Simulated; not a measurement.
hcp Co, treated with PBE (plane waves, PAW).

Run with plane-wave cutoff 520 eV, 30×30×16 k mesh (along the axes of the cell as run), Fermi–Dirac smearing of width 0.04 eV, spin-polarised with parallel moments, scalar-relativistic PAW data made under PBE.

Computed at the level's own relaxed cell.

```yaml
crystal:
  lattice:
    - [2.49418, 0.00000, 0.00000]
    - [-1.24709, 2.16002, 0.00000]
    - [0.00000, 0.00000, 4.03220]
  atoms:
    - { symbol: Co, position: [0.66667, 0.33333, 0.75000] }
    - { symbol: Co, position: [0.33333, 0.66667, 0.25000] }
```

Task: Give the elastic tensor (Voigt notation, GPa, ions relaxed, in the Cartesian axes of the cell as printed).

Result: 
```
  351.9   169.4   114.0     0.0     0.0     0.0
  169.4   351.9   114.0     0.0     0.0     0.0
  114.0   114.0   407.7     0.0     0.0     0.0
    0.0     0.0     0.0    98.3     0.0     0.0
    0.0     0.0     0.0     0.0    98.3     0.0
    0.0     0.0     0.0     0.0     0.0    91.3
```

Measured, for comparison: elastic constant C11 306 GPa, elastic constant C12 165 GPa, elastic constant C44 75 GPa, elastic constant C33 357 GPa (temperature not stated, not corrected to a static lattice; as tabulated in Steinle-Neumann et al. (1999), arXiv:cond-mat/9904431). Computed less measured: elastic constant C11 +15 %, elastic constant C12 slightly higher, elastic constant C44 +31 %, elastic constant C33 +14 %. A static lattice is as a rule a little smaller and stiffer than an uncorrected measurement, which can account for part of these differences.

Computed values are for the static lattice.
